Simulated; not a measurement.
# BH₂ (quartet): correlated methods under varied settings

What do other methods and options give for BH₂ (quartet) at this geometry, and how long do they take?

Program: an electronic-structure code, Gaussian basis. Level of theory: the settings change from run to run. These are calculated values, not measurements.

35 further runs of the same task are left out: 17 that didn't finish, 18 set aside as unsound or not needed.

### Step 1. The system

The geometry is a PBE0/def2-TZVP stationary point (not a proven minimum) of the parent state, kept for this charge and spin.

3 atoms, charge 0, spin multiplicity 4.

Atoms are counted from 1 here; the program's logs count them from 0.

Bond lengths: B1–H2 1.191 Å, B1–H3 1.191 Å. Angles: H2–B1–H3 129.4°.

### Step 2. CASSCF(5,6)/6-31G

Contents of in.yaml:

```yaml
crystal:
  periodic: [false, false, false]
  atoms:
    - {symbol: B, position_ang: [0.000000, -0.080006, 0.000000]}
    - {symbol: H, position_ang: [0.000000, 0.429067, -1.077008]}
    - {symbol: H, position_ang: [0.000000, 0.429067, 1.077008]}
basis:
  gaussian: {orbitals: 6-31G}
magnetization: {spin_polarized: false, initial_magnetization: 3}
correlation: {active_space: {window: {electrons: 5, orbitals: 6}}}
scf: {lower_state_search: light}
```

Started as:

```console
$ dft run in.yaml --threads 1 --pin off --events-out ev --progress --plain --max-ram 2393MiB
```

Log:

```text
Functional definition: HF
  name "HF"
  cite "Fock, Z. Phys. 61, 126 (1930) doi:10.1007/BF01340294"
  parent pbe
  exchange = exact_x
  correlation = 0
190 factors; integrals over basis functions are off by at most 2.7e-4 eV
mean field evaluation 1: about -694.1141 eV, gradient 9.5e0 eV
mean field evaluation 2: about -694.1150 eV, gradient 9.5e0 eV
mean field evaluation 4: about -694.9864 eV, gradient 5.6e-1 eV
mean field evaluation 8: about -694.9920 eV, gradient 6.0e-4 eV
mean field evaluation 16: about -694.9916 eV, gradient 3.7e-2 eV
mean field -694.99200212 eV, -25.5404849953 hartree, gradient 2.9e-6 eV, S^2 3.750000; 2 other end points of the search recorded, 0 dependent functions left out
reference -694.99200212 eV, -25.5404849953 hartree; 5, 2 occupied and 8, 11 virtual orbitals, 190 factors
state -695.92470152 eV, -25.5747610660 hartree
Total energy: -695.92470152 eV, -25.5747610660 hartree
```

It took 0.09 s on 1 thread of Arm Neoverse V2, shared host.

From the report: 90 determinants; active occupations 1.96, 1.01, 1.00, 0.99, 0.03, 0.02.

### Step 3. BCCD on ROHF/cc-pVTZ-DK

Edit in.yaml of step 2 so:

```diff
@@ -7,5 +7,6 @@
 basis:
-  gaussian: {orbitals: 6-31G}
+  gaussian: {orbitals: cc-pVTZ-DK}
 magnetization: {spin_polarized: false, initial_magnetization: 3}
-correlation: {active_space: {window: {electrons: 5, orbitals: 6}}}
+correlation: {method: bccd, electrons: valence}
+accuracy: high
 scf: {lower_state_search: light}
```

Same command.

Log, shortened:

```text
Functional definition: HF
  name "HF"
  cite "Fock, Z. Phys. 61, 126 (1930) doi:10.1007/BF01340294"
  parent pbe
[...]
873 factors; integrals over basis functions are off by at most 2.7e-9 eV
[...]
mean field -695.81647698 eV, -25.5707838876 hartree, gradient 1.1e-8 eV, S^2 3.750000; 6 other end points of the search recorded, 0 dependent functions left out
[...]
determinant -695.81647698 eV, -25.5707838876 hartree, with singles and doubles -698.49412027 eV, -25.6691854635 hartree
determinant -695.78317478 eV, -25.5695600543 hartree, with singles and doubles -698.55863686 eV, -25.6715564044 hartree
determinant -692.67568357 eV, -25.4553618588 hartree, with singles and doubles -695.66134207 eV, -25.5650827849 hartree
determinant -695.81647698 eV, -25.5707838876 hartree, with singles and doubles -698.48840067 eV, -25.6689752723 hartree
determinant -695.78317478 eV, -25.5695600543 hartree, with singles and doubles -698.49977076 eV, -25.6693931154 hartree
determinant -695.81647698 eV, -25.5707838876 hartree, with singles and doubles -698.48906243 eV, -25.6689995913 hartree
determinant -695.78317478 eV, -25.5695600543 hartree, with singles and doubles -698.49987869 eV, -25.6693970816 hartree
1 core orbitals not correlated: weight in the atoms' cores, before any rotation towards them, 1.000 or more for the frozen orbitals, at most 0.000 for the correlated occupied ones
reference -695.78317478 eV, -25.5695600543 hartree; 4, 1 occupied and 53, 56 virtual orbitals, 873 factors
second order -2.18834365 eV of doubles, -0.06080215 eV of singles
cycle   1  -2.71716347 eV  change   -4.6e-4 eV  update   1.3e-3
[...]
cycle  17  -2.71588533 eV  change  -1.5e-10 eV  update  3.7e-10
WARN: these amplitudes may be one of several solutions (largest doubles amplitude 0.07, level shift 0.70 eV)
Total energy: -698.49906011 eV, -25.6693669994 hartree
Relativity: scalar
```

It took 5.5 s on 1 thread of Arm Neoverse V2, shared host; peak memory 0.32 GiB.

From the report: correlation -2.7159 eV; largest double amplitude 0.07. The report flags that the cluster equations may have other roots.

### Step 4. CCSDT on UHF/cc-pVDZ

Contents of in.yaml:

```yaml
crystal:
  periodic: [false, false, false]
  atoms:
    - {symbol: B, position_ang: [0.000000, -0.080006, 0.000000]}
    - {symbol: H, position_ang: [0.000000, 0.429067, -1.077008]}
    - {symbol: H, position_ang: [0.000000, 0.429067, 1.077008]}
basis:
  gaussian: {orbitals: cc-pVDZ}
magnetization: {spin_polarized: true, initial_magnetization: 3}
correlation: {method: ccsdt, electrons: outside_noble_gas}
```

The command is unchanged.

Log, shortened:

```text
Functional definition: HF
  name "HF"
  cite "Fock, Z. Phys. 61, 126 (1930) doi:10.1007/BF01340294"
  parent pbe
[...]
419 factors; integrals over basis functions are off by at most 1.4e-7 eV
[...]
mean field -695.52066011 eV, -25.5599128180 hartree, gradient 2.3e-6 eV, S^2 3.759926; 3 other end points of the search recorded, 0 dependent functions left out
determinant -695.52066011 eV, -25.5599128180 hartree, with singles and doubles -697.78010963 eV, -25.6429460567 hartree
determinant -692.34751995 eV, -25.4433020682 hartree, with singles and doubles -694.90860019 eV, -25.5374200309 hartree
1 core orbitals not correlated: weight in the atoms' cores, before any rotation towards them, 1.000 or more for the frozen orbitals, at most 0.000 for the correlated occupied ones
reference -695.52066011 eV, -25.5599128180 hartree; 4, 1 occupied and 19, 22 virtual orbitals, 419 factors
second order -1.70693126 eV of doubles, -0.00000000 eV of singles
cycle   1  -2.07919947 eV  change   -3.7e-1 eV  update   5.4e-2
[...]
cycle  12  -2.32454975 eV  change    4.8e-7 eV  update   3.5e-7
Total energy: -697.84520986 eV, -25.6453384458 hartree
```

It took 0.75 s on 1 thread of Arm Neoverse V2, shared host.

From the report: ⟨S²⟩ of the determinant 3.760 (pure quartet: 3.75); correlation -2.3245 eV; T1 0.017; largest double amplitude 0.09.

### Step 5. CCSDT(Q)/aug-cc-pVDZ

Edit in.yaml of step 4 so:

```diff
@@ -7,4 +7,5 @@
 basis:
-  gaussian: {orbitals: cc-pVDZ}
+  gaussian: {orbitals: aug-cc-pVDZ}
 magnetization: {spin_polarized: true, initial_magnetization: 3}
-correlation: {method: ccsdt, electrons: outside_noble_gas}
+hamiltonian: {xc: {name: B3LYP}}
+correlation: {method: ccsdt_q, electrons: outside_noble_gas}
```

The command is unchanged.

Log, shortened:

```text
Functional definition: B3LYP
  name "B3LYP"
  cite "Stephens, Devlin, Chabalowski & Frisch, J. Phys. Chem. 98, 11623 (1994) doi:10.1021/j100096a001"
  cite "Becke, Phys. Rev. A 38, 3098 (1988) doi:10.1103/PhysRevA.38.3098"
  cite "Lee, Yang & Parr, Phys. Rev. B 37, 785 (1988) doi:10.1103/PhysRevB.37.785"
  cite "Vosko, Wilk & Nusair, Can. J. Phys. 58, 1200 (1980) doi:10.1139/p80-159"
[...]
659 factors; integrals over basis functions are off by at most 1.1e-7 eV
[...]
mean field -700.40843440 eV, -25.7395352104 hartree, gradient 1.7e-7 eV, S^2 3.752443; 0 other end points of the search recorded, 0 dependent functions left out
1 core orbitals not correlated: weight in the atoms' cores, before any rotation towards them, 1.000 or more for the frozen orbitals, at most 0.000 for the correlated occupied ones
reference -695.42932114 eV, -25.5565561731 hartree; 4, 1 occupied and 36, 39 virtual orbitals, 659 factors
second order -1.88107558 eV of doubles, -0.06476115 eV of singles
cycle   1  -2.29506113 eV  change   -3.7e-1 eV  update   5.3e-2
[...]
cycle  13  -2.53493633 eV  change    4.2e-7 eV  update   2.7e-7
perturbative correction -0.00252985 eV, -0.0000929704 hartree
WARN: these amplitudes may be one of several solutions (largest doubles amplitude 0.08, level shift 0.35 eV)
Total energy: -697.96678733 eV, -25.6498063355 hartree
```

Run time: 7 s. Hardware: 1 thread of Arm Neoverse V2, shared host.

From the report: ⟨S²⟩ of the determinant 3.752 (pure quartet: 3.75); correlation -2.5375 eV; T1 0.014; largest double amplitude 0.08. The orbitals are Kohn-Sham ones, so correlation energy and T1 don't compare with those on Hartree-Fock orbitals. The report flags that the cluster equations may have other roots.

### Step 6. CCSDT on ROHF/def2-TZVP

Contents of in.yaml:

```yaml
crystal:
  periodic: [false, false, false]
  atoms:
    - {symbol: B, position_ang: [0.000000, -0.080006, 0.000000]}
    - {symbol: H, position_ang: [0.000000, 0.429067, -1.077008]}
    - {symbol: H, position_ang: [0.000000, 0.429067, 1.077008]}
basis:
  gaussian: {orbitals: def2-TZVP}
magnetization: {spin_polarized: false, initial_magnetization: 3}
correlation: {method: ccsdt, electrons: valence, diis_vectors: 2}
scf: {lower_state_search: light}
output: {forces: true}
```

Launched as before.

Log, shortened:

```text
Functional definition: HF
  name "HF"
  cite "Fock, Z. Phys. 61, 126 (1930) doi:10.1007/BF01340294"
  parent pbe
[...]
549 factors; integrals over basis functions are off by at most 1.4e-7 eV
[...]
mean field -695.63408196 eV, -25.5640809944 hartree, gradient 4.8e-6 eV, S^2 3.750000; 6 other end points of the search recorded, 0 dependent functions left out
[...]
determinant -695.63408196 eV, -25.5640809944 hartree, with singles and doubles -698.22870032 eV, -25.6594314604 hartree
determinant -695.60199857 eV, -25.5629019516 hartree, with singles and doubles -698.28855094 eV, -25.6616309299 hartree
determinant -692.50263096 eV, -25.4490022925 hartree, with singles and doubles -695.41778738 eV, -25.5561323151 hartree
determinant -695.63408196 eV, -25.5640809944 hartree, with singles and doubles -698.24466983 eV, -25.6600183291 hartree
[...]
determinant -695.60199857 eV, -25.5629019516 hartree, with singles and doubles -698.25524736 eV, -25.6604070460 hartree
1 core orbitals not correlated: weight in the atoms' cores, before any rotation towards them, 1.000 or more for the frozen orbitals, at most 0.000 for the correlated occupied ones
reference -695.60199857 eV, -25.5629019516 hartree; 4, 1 occupied and 38, 41 virtual orbitals, 549 factors
second order -2.10035452 eV of doubles, -0.06037071 eV of singles
cycle   1  -2.49053052 eV  change   -3.8e-1 eV  update   5.4e-2
[...]
cycle  15  -2.75626975 eV  change    1.9e-7 eV  update   3.1e-7
WARN: these amplitudes may be one of several solutions (largest doubles amplitude 0.08, level shift 0.70 eV)
[...]
Total energy: -698.35826832 eV, -25.6641929965 hartree
Atom 0 at     0.000000    -0.080006     0.000000 Å, force    -0.000000    -4.380931     0.000000 eV/Å
Atom 1 at     0.000000     0.429067    -1.077008 Å, force     0.000000     2.190465    -1.120156 eV/Å
Atom 2 at     0.000000     0.429067     1.077008 Å, force     0.000000     2.190465     1.120156 eV/Å
Dipole moment:     0.000000     0.268503    -0.000000 e Å
```

Run time: 17 s. Hardware: 1 thread of Arm Neoverse V2, shared host; peak memory 0.34 GiB.

From the report: correlation -2.7563 eV; T1 0.016; largest double amplitude 0.08. The report flags that the cluster equations may have other roots.

### Step 7. CCSDT/aug-cc-pVDZ

Contents of in.yaml:

```yaml
crystal:
  periodic: [false, false, false]
  atoms:
    - {symbol: B, position_ang: [0.000000, -0.080006, 0.000000]}
    - {symbol: H, position_ang: [0.000000, 0.429067, -1.077008]}
    - {symbol: H, position_ang: [0.000000, 0.429067, 1.077008]}
basis:
  gaussian: {orbitals: aug-cc-pVDZ}
magnetization: {spin_polarized: false, initial_magnetization: 3}
hamiltonian: {xc: {name: PBE}}
correlation: {method: ccsdt, electrons: all}
output: {forces: true}
```

The command is unchanged.

Log, shortened:

```text
Functional definition: PBE
  name "PBE"
  cite "Perdew, Burke & Ernzerhof, Phys. Rev. Lett. 77, 3865 (1996) doi:10.1103/PhysRevLett.77.3865"
  parent pbe
[...]
659 factors; integrals over basis functions are off by at most 1.1e-7 eV
[...]
mean field -699.08483148 eV, -25.6908937003 hartree, gradient 4.8e-7 eV, S^2 3.750000; 0 other end points of the search recorded, 0 dependent functions left out
[...]
reference -695.33421568 eV, -25.5530611118 hartree; 5, 2 occupied and 36, 39 virtual orbitals, 659 factors
second order -1.97326097 eV of doubles, -0.13851177 eV of singles
cycle   1  -2.44688580 eV  change   -4.0e-1 eV  update   5.4e-2
[...]
cycle  12  -2.69661037 eV  change    2.5e-7 eV  update   6.6e-7
WARN: these amplitudes may be one of several solutions (largest doubles amplitude 0.08, level shift 0.84 eV)
[...]
Total energy: -698.03082605 eV, -25.6521597152 hartree
Atom 0 at     0.000000    -0.080006     0.000000 Å, force    -0.000000    -4.618658     0.000000 eV/Å
Atom 1 at     0.000000     0.429067    -1.077008 Å, force     0.000000     2.309329    -1.376600 eV/Å
Atom 2 at     0.000000     0.429067     1.077008 Å, force     0.000000     2.309329     1.376600 eV/Å
Dipole moment:    -0.000000     0.248234    -0.000000 e Å
```

Wall time 29 s (1 thread of Arm Neoverse V2, shared host); peak memory 0.57 GiB.

From the report: correlation -2.6966 eV; T1 0.018; largest double amplitude 0.08. The orbitals are Kohn-Sham ones, so correlation energy and T1 don't compare with those on Hartree-Fock orbitals. The report flags that the cluster equations may have other roots.

### Step 8. All runs side by side

Where basis and cores are those of an earlier FCI/aug-cc-pVDZ run (-697.9829 eV), and the state is the same kind, the miss against it is given. † marks a result that the program doubts.

| level | correlated | functions | energy (eV) | from FCI (meV) | time |
| --- | --- | --- | --- | --- | --- |
| CASSCF(5,6)/6-31G |  | 13 | -695.9247 |  | 0.09 s |
| BCCD on ROHF/cc-pVTZ-DK † | valence | 58 | -698.4991 |  | 5.5 s |
| CCSDT on UHF/cc-pVDZ | outside noble gas | 24 | -697.8452 |  | 0.75 s |
| CCSDT(Q)/aug-cc-pVDZ (on B3LYP orbitals) † | outside noble gas | 41 | -697.9668 | 16.1 | 7 s |
| CCSDT on ROHF/def2-TZVP † | valence | 43 | -698.3583 |  | 17 s |
| CCSDT/aug-cc-pVDZ (on PBE orbitals) † | all | 41 | -698.0308 |  | 29 s |

### Step 9. Results

```
quantity                                        value
    runs                                            6
quickest                    CASSCF(5,6)/6-31G, 0.09 s
 slowest  CCSDT/aug-cc-pVDZ (on PBE orbitals) †, 29 s
```

**Reading.** Total energies in different bases, with other cores or another treatment of relativity can't be set against each other. CCSDT/aug-cc-pVDZ (on PBE orbitals) † took 317 times as long as CASSCF(5,6)/6-31G; the jobs differ in more than the method. Cores frozen from Kohn-Sham orbitals shift the total energy.
